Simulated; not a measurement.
# PH2+ (triplet): correlated methods under varied settings at angle H2–P1–H3 = 122.2°

What do other methods and options give for PH2+ (triplet) at this geometry, and how long do they take?

Program: an electronic-structure code, Gaussian basis. Level of theory: the settings change from run to run. These are calculated values, not measurements.

19 further runs of the same task are left out: 10 that didn't finish, 9 set aside as unsound or not needed.

### 1 The geometry

The geometry derives from a PBE0/def2-TZVP stationary point (not a proven minimum). One angle is set to the value named; bond lengths are kept.

3 atoms, charge 1, spin multiplicity 3.

Atoms are counted from 1 here; the program's logs count them from 0.

Bond lengths: P1–H2 1.416 Å, P1–H3 1.416 Å. Angles: H2–P1–H3 122.2°.

### 2 MRCISD+Q(relaxed)(2,6)/6-31++G**

The input, in.yaml:

```yaml
crystal:
  periodic: [false, false, false]
  atoms:
    - {symbol: P, position_ang: [0.000000, -0.041813, 0.000000]}
    - {symbol: H, position_ang: [0.000000, 0.642452, -1.239718]}
    - {symbol: H, position_ang: [0.000000, 0.642452, 1.239718]}
basis:
  gaussian: {orbitals: "6-31++G**"}
total_charge: 1
magnetization: {spin_polarized: false, initial_magnetization: 2}
hamiltonian: {pseudopotentials: {relativity: scalar}}
correlation: {method: fic_mrcisd_q_relaxed, electrons: outside_noble_gas, active_space: {window: {electrons: 2, orbitals: 6}}}
```

Run with:

```
$ dft run in.yaml --threads 1 --pin off --events-out ev --progress --plain --max-ram 2393MiB
```

What it wrote:

```text
Functional definition: HF
  name "HF"
  cite "Fock, Z. Phys. 61, 126 (1930) doi:10.1007/BF01340294"
  parent pbe
  exchange = exact_x
  correlation = 0
312 factors; integrals over basis functions are off by at most 7.3e-4 eV
mean field evaluation 1: about -9312.3076 eV, gradient 8.0e0 eV
mean field evaluation 2: about -9312.3114 eV, gradient 8.0e0 eV
mean field evaluation 4: about -9312.8309 eV, gradient 5.2e-1 eV
mean field evaluation 8: about -9312.8349 eV, gradient 2.3e-4 eV
mean field -9312.83494284 eV, -342.2403716832 hartree, gradient 2.7e-6 eV, S^2 2.000000; 0 other end points of the search recorded, 0 dependent functions left out
reference -9312.83494284 eV, -342.2403716832 hartree; 9, 7 occupied and 26, 28 virtual orbitals, 312 factors
state -9312.96560021 eV, -342.2451732529 hartree
contracted CI cycle   1: correlation 0.00000000 eV, 0.0000000000 hartree, residual 1.26e1 eV
contracted CI cycle   2: correlation -2.40294013 eV, -0.0883064210 hartree, residual 2.50e0 eV
contracted CI cycle   3: correlation -2.52667241 eV, -0.0928534983 hartree, residual 8.31e-1 eV
contracted CI cycle   4: correlation -2.54067240 eV, -0.0933679886 hartree, residual 2.55e-1 eV
contracted CI cycle   5: correlation -2.54190415 eV, -0.0934132545 hartree, residual 7.08e-2 eV
contracted CI cycle   6: correlation -2.54202658 eV, -0.0934177537 hartree, residual 2.75e-2 eV
contracted CI cycle   7: correlation -2.54204457 eV, -0.0934184150 hartree, residual 9.86e-3 eV
contracted CI cycle   8: correlation -2.54204675 eV, -0.0934184951 hartree, residual 3.23e-3 eV
contracted CI cycle   9: correlation -2.54204698 eV, -0.0934185035 hartree, residual 1.08e-3 eV
state -9312.96560021 eV, -342.2451732529 hartree; corrected -9315.64399734 eV, -342.3436025320 hartree
Total energy: -9315.64399734 eV, -342.3436025320 hartree
Relativity: scalar
```

Wall time 1.2 s (1 thread of Arm Neoverse V1, shared host).

From the report: 10 determinants; active occupations 1.00, 1.00, 0.00, 0.00, 0.00, 0.00.

### 3 CCSD(T)/cc-pVTZ-DK

The input, in.yaml:

```yaml
crystal:
  periodic: [false, false, false]
  atoms:
    - {symbol: P, position_ang: [0.000000, -0.041813, 0.000000]}
    - {symbol: H, position_ang: [0.000000, 0.642452, -1.239718]}
    - {symbol: H, position_ang: [0.000000, 0.642452, 1.239718]}
basis:
  gaussian: {orbitals: cc-pVTZ-DK}
total_charge: 1
magnetization: {spin_polarized: false, initial_magnetization: 2}
hamiltonian: {xc: {name: B3LYP}}
correlation: {method: ccsd_t, electrons: outside_noble_gas}
scf: {lower_state_search: light}
```

Launched as before.

What it wrote, cut to the lines that bear on the results:

```text
Functional definition: B3LYP
  name "B3LYP"
  cite "Stephens, Devlin, Chabalowski & Frisch, J. Phys. Chem. 98, 11623 (1994) doi:10.1021/j100096a001"
  cite "Becke, Phys. Rev. A 38, 3098 (1988) doi:10.1103/PhysRevA.38.3098"
  cite "Lee, Yang & Parr, Phys. Rev. B 37, 785 (1988) doi:10.1103/PhysRevB.37.785"
  cite "Vosko, Wilk & Nusair, Can. J. Phys. 58, 1200 (1980) doi:10.1139/p80-159"
[...]
340 factors; integrals over basis functions are off by at most 9.3e-4 eV
[...]
mean field -9332.72489877 eV, -342.9713140817 hartree, gradient 6.3e-6 eV, S^2 2.000000; 0 other end points of the search recorded, 0 dependent functions left out
[...]
5 core orbitals not correlated: weight in the atoms' cores, before any rotation towards them, 1.000 or more for the frozen orbitals, at most 0.000 for the correlated occupied ones
reference -9315.66454190 eV, -342.3443575306 hartree; 4, 2 occupied and 53, 55 virtual orbitals, 340 factors
second order -2.93969438 eV of doubles, -0.18767958 eV of singles
cycle   1  -3.52499328 eV  change   -4.0e-1 eV  update   4.4e-2
[...]
cycle   9  -3.66626276 eV  change    1.8e-6 eV  update   4.3e-6
perturbative correction -0.10846117 eV, -0.0039858746 hartree
Total energy: -9319.43926583 eV, -342.4830760765 hartree
Relativity: scalar
```

Run time: 1.6 s. Hardware: 1 thread of Arm Neoverse V1, shared host.

From the report: correlation -3.7747 eV; T1 0.020; largest double amplitude 0.04. The orbitals are Kohn-Sham ones, so correlation energy and T1 don't compare with those on Hartree-Fock orbitals.

### 4 CASSCF(2,9)/6-31++G**

The input, in.yaml:

```yaml
crystal:
  periodic: [false, false, false]
  atoms:
    - {symbol: P, position_ang: [0.000000, -0.041813, 0.000000]}
    - {symbol: H, position_ang: [0.000000, 0.642452, -1.239718]}
    - {symbol: H, position_ang: [0.000000, 0.642452, 1.239718]}
basis:
  gaussian: {orbitals: "6-31++G**"}
total_charge: 1
magnetization: {spin_polarized: false, initial_magnetization: 2}
correlation: {active_space: {window: {electrons: 2, orbitals: 9}, states: [{multiplicity: 3, weights: [1, 1, 1, 1]}]}}
scf: {lower_state_search: off}
output: {forces: true}
```

The command is unchanged.

What it wrote, cut to the lines that bear on the results:

```text
Functional definition: HF
  name "HF"
  cite "Fock, Z. Phys. 61, 126 (1930) doi:10.1007/BF01340294"
  parent pbe
[...]
551 factors; integrals over basis functions are off by at most 2.6e-7 eV
[...]
mean field -9292.93500980 eV, -341.5090626327 hartree, gradient 1.9e-6 eV, S^2 2.000000; 0 other end points of the search recorded, 0 dependent functions left out
reference -9292.93500980 eV, -341.5090626327 hartree; 9, 7 occupied and 26, 28 virtual orbitals, 551 factors
state -9292.82621134 eV, -341.5050643631 hartree
state -9286.04147289 eV, -341.2557298239 hartree
state -9284.92372257 eV, -341.2146532572 hartree
state -9283.96410386 eV, -341.1793879201 hartree
[...]
Total energy: -9286.93887767 eV, -341.2887088411 hartree
Atom 0 at     0.000000    -0.041813     0.000000 Å, force    -0.000000     0.564251    -0.000000 eV/Å
Atom 1 at     0.000000     0.642452    -1.239718 Å, force    -0.000000    -0.282126    -2.508212 eV/Å
Atom 2 at     0.000000     0.642452     1.239718 Å, force     0.000000    -0.282126     2.508212 eV/Å
Dipole moment:    -0.000000    -0.061188     0.000000 e Å
Checks for a lower state left out: stability, starts, cluster_reference, orbital_swaps, neighbouring_geometries, increment
```

It took 1.3 s on 1 thread of Arm Neoverse V1, shared host.

From the report: 81 determinants; active occupations (of the averaged states) 0.75, 0.50, 0.50, 0.25, 0.00, 0.00, 0.00, 0.00, 0.00.

### 5 CASCI(2,6)/cc-pVDZ

The input, in.yaml:

```yaml
crystal:
  periodic: [false, false, false]
  atoms:
    - {symbol: P, position_ang: [0.000000, -0.041813, 0.000000]}
    - {symbol: H, position_ang: [0.000000, 0.642452, -1.239718]}
    - {symbol: H, position_ang: [0.000000, 0.642452, 1.239718]}
basis:
  gaussian: {orbitals: cc-pVDZ}
total_charge: 1
magnetization: {spin_polarized: false, initial_magnetization: 2}
correlation: {active_space: {window: {electrons: 2, orbitals: 6}, fixed_orbitals: true}}
accuracy: high
output: {forces: true}
```

Same command.

What it wrote, cut to the lines that bear on the results:

```text
Functional definition: HF
  name "HF"
  cite "Fock, Z. Phys. 61, 126 (1930) doi:10.1007/BF01340294"
  parent pbe
[...]
545 factors; integrals over basis functions are off by at most 3.0e-9 eV
[...]
mean field -9293.40145626 eV, -341.5262042238 hartree, gradient 2.0e-8 eV, S^2 2.000000; 0 other end points of the search recorded, 0 dependent functions left out
reference -9293.40145626 eV, -341.5262042238 hartree; 9, 7 occupied and 19, 21 virtual orbitals, 545 factors
state -9293.40145626 eV, -341.5262042238 hartree
[...]
Total energy: -9293.40145626 eV, -341.5262042238 hartree
Atom 0 at     0.000000    -0.041813     0.000000 Å, force    -0.000000     0.197360    -0.000000 eV/Å
Atom 1 at     0.000000     0.642452    -1.239718 Å, force     0.000000    -0.098680     0.262093 eV/Å
Atom 2 at     0.000000     0.642452     1.239718 Å, force    -0.000000    -0.098680    -0.262093 eV/Å
Dipole moment:     0.000000     0.094679     0.000000 e Å
```

It took 0.39 s on 1 thread of Arm Neoverse V1, shared host.

From the report: 6 determinants; active occupations 1.00, 1.00, 0.00, 0.00, 0.00, 0.00. 

### 6 NEVPT2(4,7)/6-31++G**

The input, in.yaml:

```yaml
crystal:
  periodic: [false, false, false]
  atoms:
    - {symbol: P, position_ang: [0.000000, -0.041813, 0.000000]}
    - {symbol: H, position_ang: [0.000000, 0.642452, -1.239718]}
    - {symbol: H, position_ang: [0.000000, 0.642452, 1.239718]}
basis:
  gaussian: {orbitals: "6-31++G**"}
total_charge: 1
magnetization: {spin_polarized: false, initial_magnetization: 2}
correlation: {method: sc_nevpt2, electrons: valence, active_space: {window: {electrons: 4, orbitals: 7}}}
scf: {lower_state_search: light}
```

Launched as before.

What it wrote:

```text
Functional definition: HF
  name "HF"
  cite "Fock, Z. Phys. 61, 126 (1930) doi:10.1007/BF01340294"
  parent pbe
  exchange = exact_x
  correlation = 0
312 factors; integrals over basis functions are off by at most 7.3e-4 eV
mean field evaluation 1: about -9292.4045 eV, gradient 8.0e0 eV
mean field evaluation 2: about -9292.4084 eV, gradient 8.0e0 eV
mean field evaluation 4: about -9292.9311 eV, gradient 5.1e-1 eV
mean field evaluation 8: about -9292.9350 eV, gradient 2.3e-4 eV
mean field -9292.93500397 eV, -341.5090624185 hartree, gradient 2.8e-6 eV, S^2 2.000000; 0 other end points of the search recorded, 0 dependent functions left out
reference -9292.93500397 eV, -341.5090624185 hartree; 9, 7 occupied and 26, 28 virtual orbitals, 312 factors
state -9293.80974818 eV, -341.5412086752 hartree
state -9293.80974818 eV, -341.5412086752 hartree; corrected -9295.22576514 eV, -341.5932463386 hartree
Total energy: -9295.22576514 eV, -341.5932463386 hartree
```

Wall time 1.7 s (1 thread of Arm Neoverse V1, shared host).

From the report: 220 determinants; active occupations 1.97, 1.00, 1.00, 0.02, 0.01, 0.00, 0.00.

### 7 CASSCF(8,6)/STO-3G

The input, in.yaml:

```yaml
crystal:
  periodic: [false, false, false]
  atoms:
    - {symbol: P, position_ang: [0.000000, -0.041813, 0.000000]}
    - {symbol: H, position_ang: [0.000000, 0.642452, -1.239718]}
    - {symbol: H, position_ang: [0.000000, 0.642452, 1.239718]}
basis:
  gaussian: {orbitals: STO-3G}
total_charge: 1
magnetization: {spin_polarized: false, initial_magnetization: 2}
correlation: {active_space: {window: {electrons: 8, orbitals: 6}}}
accuracy: high
```

Same command.

What it wrote:

```text
Functional definition: HF
  name "HF"
  cite "Fock, Z. Phys. 61, 126 (1930) doi:10.1007/BF01340294"
  parent pbe
  exchange = exact_x
  correlation = 0
163 factors; integrals over basis functions are off by at most 9.0e-9 eV
mean field evaluation 1: about -9191.1108 eV, gradient 3.6e0 eV
mean field evaluation 2: about -9191.1105 eV, gradient 3.6e0 eV
mean field evaluation 4: about -9191.3190 eV, gradient 1.4e-1 eV
mean field evaluation 8: about -9191.3191 eV, gradient 1.9e-6 eV
mean field -9191.31910500 eV, -337.7747470088 hartree, gradient 7.9e-9 eV, S^2 2.000000; 0 other end points of the search recorded, 0 dependent functions left out
reference -9191.31910500 eV, -337.7747470088 hartree; 9, 7 occupied and 2, 4 virtual orbitals, 163 factors
state -9191.86234581 eV, -337.7947107403 hartree
Total energy: -9191.86234581 eV, -337.7947107403 hartree
```

It took 0.27 s on 1 thread of Arm Neoverse V1, shared host.

From the report: 225 determinants; active occupations 2.00, 2.00, 1.97, 1.00, 1.00, 0.03.

### 8 BCCD/cc-pVDZ

Changes to in.yaml since step 7:

```diff
@@ -7,6 +7,8 @@
 basis:
-  gaussian: {orbitals: STO-3G}
+  gaussian: {orbitals: cc-pVDZ}
 total_charge: 1
 magnetization: {spin_polarized: false, initial_magnetization: 2}
-correlation: {active_space: {window: {electrons: 8, orbitals: 6}}}
-accuracy: high
+hamiltonian: {xc: {name: PBE0}}
+correlation: {method: bccd, electrons: valence}
+scf: {omitted_lower_state_checks: [cluster_reference]}
+output: {forces: true}
```

Launched as before.

What it wrote, cut to the lines that bear on the results:

```text
Functional definition: PBE0
  name "PBE0"
  cite "Adamo & Barone, J. Chem. Phys. 110, 6158 (1999) doi:10.1063/1.478522"
  cite "Perdew, Burke & Ernzerhof, Phys. Rev. Lett. 77, 3865 (1996) doi:10.1103/PhysRevLett.77.3865"
  parent pbe
[...]
282 factors; integrals over basis functions are off by at most 1.2e-3 eV
[...]
mean field -9305.89230122 eV, -341.9852343095 hartree, gradient 5.9e-7 eV, S^2 2.000000; 0 other end points of the search recorded, 0 dependent functions left out
5 core orbitals not correlated: weight in the atoms' cores, before any rotation towards them, 1.000 or more for the frozen orbitals, at most 0.000 for the correlated occupied ones
reference -9293.25185775 eV, -341.5207065799 hartree; 4, 2 occupied and 19, 21 virtual orbitals, 282 factors
second order -2.30775472 eV of doubles, -0.12305245 eV of singles
cycle   1  -2.84881563 eV  change   -4.2e-1 eV  update   4.3e-2
[...]
cycle  10  -2.98926629 eV  change   -8.9e-7 eV  update   1.3e-6
[...]
Total energy: -9296.24112404 eV, -341.6305600899 hartree
Atom 0 at     0.000000    -0.041813     0.000000 Å, force     0.000000    -0.077293    -0.000000 eV/Å
Atom 1 at     0.000000     0.642452    -1.239718 Å, force    -0.000000     0.038646    -0.097611 eV/Å
Atom 2 at     0.000000     0.642452     1.239718 Å, force    -0.000000     0.038646     0.097611 eV/Å
Dipole moment:    -0.000000     0.112759     0.000000 e Å
Checks for a lower state left out: cluster_reference
```

Wall time 1.3 s (1 thread of Arm Neoverse V1, shared host).

From the report: correlation -2.9893 eV; largest double amplitude 0.05.

### 9 MRCISD+Q(relaxed)(2,9)/6-31G

The input, in.yaml:

```yaml
crystal:
  periodic: [false, false, false]
  atoms:
    - {symbol: P, position_ang: [0.000000, -0.041813, 0.000000]}
    - {symbol: H, position_ang: [0.000000, 0.642452, -1.239718]}
    - {symbol: H, position_ang: [0.000000, 0.642452, 1.239718]}
basis:
  gaussian: {orbitals: 6-31G}
total_charge: 1
magnetization: {spin_polarized: false, initial_magnetization: 2}
correlation: {method: fic_mrcisd_q_relaxed, electrons: outside_noble_gas, active_space: {window: {electrons: 2, orbitals: 9}}}
```

Same command.

What it wrote, cut to the lines that bear on the results:

```text
Functional definition: HF
  name "HF"
  cite "Fock, Z. Phys. 61, 126 (1930) doi:10.1007/BF01340294"
  parent pbe
[...]
204 factors; integrals over basis functions are off by at most 2.5e-4 eV
[...]
mean field -9291.91500974 eV, -341.4715783217 hartree, gradient 7.5e-7 eV, S^2 2.000000; 0 other end points of the search recorded, 0 dependent functions left out
reference -9291.91500974 eV, -341.4715783217 hartree; 9, 7 occupied and 8, 10 virtual orbitals, 204 factors
state -9291.93775740 eV, -341.4724142827 hartree
contracted CI cycle   1: correlation 0.00000000 eV, 0.0000000000 hartree, residual 7.73e0 eV
contracted CI cycle   2: correlation -1.29039326 eV, -0.0474210775 hartree, residual 1.83e0 eV
contracted CI cycle   3: correlation -1.37779111 eV, -0.0506328894 hartree, residual 5.48e-1 eV
contracted CI cycle   4: correlation -1.38614227 eV, -0.0509397889 hartree, residual 1.62e-1 eV
contracted CI cycle   5: correlation -1.38703656 eV, -0.0509726535 hartree, residual 5.97e-2 eV
contracted CI cycle   6: correlation -1.38713795 eV, -0.0509763795 hartree, residual 2.25e-2 eV
contracted CI cycle   7: correlation -1.38715169 eV, -0.0509768845 hartree, residual 6.30e-3 eV
contracted CI cycle   8: correlation -1.38715286 eV, -0.0509769272 hartree, residual 2.08e-3 eV
contracted CI cycle   9: correlation -1.38715298 eV, -0.0509769318 hartree, residual 6.22e-4 eV
state -9291.93775740 eV, -341.4724142827 hartree; corrected -9293.37951672 eV, -341.5253979606 hartree
WARN: 5 active orbitals are nearly empty or full. The corrections depend on them more than the energy does, and are more stable in an active space without them
Total energy: -9293.37951672 eV, -341.5253979606 hartree
```

It took 1.6 s on 1 thread of Arm Neoverse V1, shared host; peak memory 0.29 GiB.

From the report: 20 determinants; active occupations 1.00, 1.00, 0.00, 0.00, 0.00, 0.00, 0.00, 0.00, 0.00. The report marks this result as in doubt.

### 10 CCSDT on ROHF/6-31++G**

The input, in.yaml:

```yaml
crystal:
  periodic: [false, false, false]
  atoms:
    - {symbol: P, position_ang: [0.000000, -0.041813, 0.000000]}
    - {symbol: H, position_ang: [0.000000, 0.642452, -1.239718]}
    - {symbol: H, position_ang: [0.000000, 0.642452, 1.239718]}
basis:
  gaussian: {orbitals: "6-31++G**"}
total_charge: 1
magnetization: {spin_polarized: false, initial_magnetization: 2}
correlation: {method: ccsdt, electrons: valence}
output: {forces: true}
```

The command is unchanged.

What it wrote, cut to the lines that bear on the results:

```text
Functional definition: HF
  name "HF"
  cite "Fock, Z. Phys. 61, 126 (1930) doi:10.1007/BF01340294"
  parent pbe
[...]
551 factors; integrals over basis functions are off by at most 2.6e-7 eV
[...]
mean field -9292.93500980 eV, -341.5090626327 hartree, gradient 1.9e-6 eV, S^2 2.000000; 0 other end points of the search recorded, 0 dependent functions left out
5 core orbitals not correlated: weight in the atoms' cores, before any rotation towards them, 1.000 or more for the frozen orbitals, at most 0.000 for the correlated occupied ones
reference -9292.93500980 eV, -341.5090626327 hartree; 4, 2 occupied and 26, 28 virtual orbitals, 551 factors
second order -2.10894206 eV of doubles, -0.04635142 eV of singles
cycle   1  -2.55607311 eV  change   -4.0e-1 eV  update   4.9e-2
[...]
cycle  12  -2.78875468 eV  change   -4.2e-8 eV  update   5.8e-7
[...]
Total energy: -9295.72376449 eV, -341.6115474770 hartree
Atom 0 at     0.000000    -0.041813     0.000000 Å, force     0.000000     0.257887    -0.000000 eV/Å
Atom 1 at     0.000000     0.642452    -1.239718 Å, force     0.000000    -0.128943     0.267559 eV/Å
Atom 2 at     0.000000     0.642452     1.239718 Å, force    -0.000000    -0.128943    -0.267559 eV/Å
Dipole moment:     0.000000     0.101915    -0.000000 e Å
```

Wall time 8.5 s (1 thread of Arm Neoverse V1, shared host).

From the report: correlation -2.7888 eV; T1 0.019; largest double amplitude 0.04.

### 11 The runs in one table

Where basis and cores are those of an earlier FCI/cc-pVDZ run (-9296.3553 eV), and the state is the same kind, the miss against it is given. † marks a result that the program doubts.

```tsv
level	correlated	functions	energy (eV)	from FCI (meV)	time
MRCISD+Q(relaxed)(2,6)/6-31++G** (relativity set)	outside noble gas	35	-9315.6440		1.2 s
CCSD(T)/cc-pVTZ-DK (on B3LYP orbitals)	outside noble gas	62	-9319.4393		1.6 s
CASSCF(2,9)/6-31++G** (mean of several states)		35	-9286.9389		1.3 s
CASCI(2,6)/cc-pVDZ		28	-9293.4015	2953.9	0.39 s
NEVPT2(4,7)/6-31++G**	valence	35	-9295.2258		1.7 s
CASSCF(8,6)/STO-3G		11	-9191.8623		0.27 s
BCCD/cc-pVDZ (on PBE0 orbitals)	valence	28	-9296.2411	114.2	1.3 s
MRCISD+Q(relaxed)(2,9)/6-31G †	outside noble gas	17	-9293.3795		1.6 s
CCSDT on ROHF/6-31++G**	valence	35	-9295.7238		8.5 s
```

### 12 Results

| quantity | value |
| --- | --- |
| runs | 9 |
| quickest | CASSCF(8,6)/STO-3G, 0.27 s |
| slowest | CCSDT on ROHF/6-31++G**, 8.5 s |

In words: Total energies in different bases, with other cores or another treatment of relativity can't be set against each other. CCSDT on ROHF/6-31++G** took 32 times as long as CASSCF(8,6)/STO-3G; the jobs differ in more than the method. Hartree-Fock, CASSCF and CASCI lack dynamic correlation by design. Cores frozen from Kohn-Sham orbitals shift the total energy.
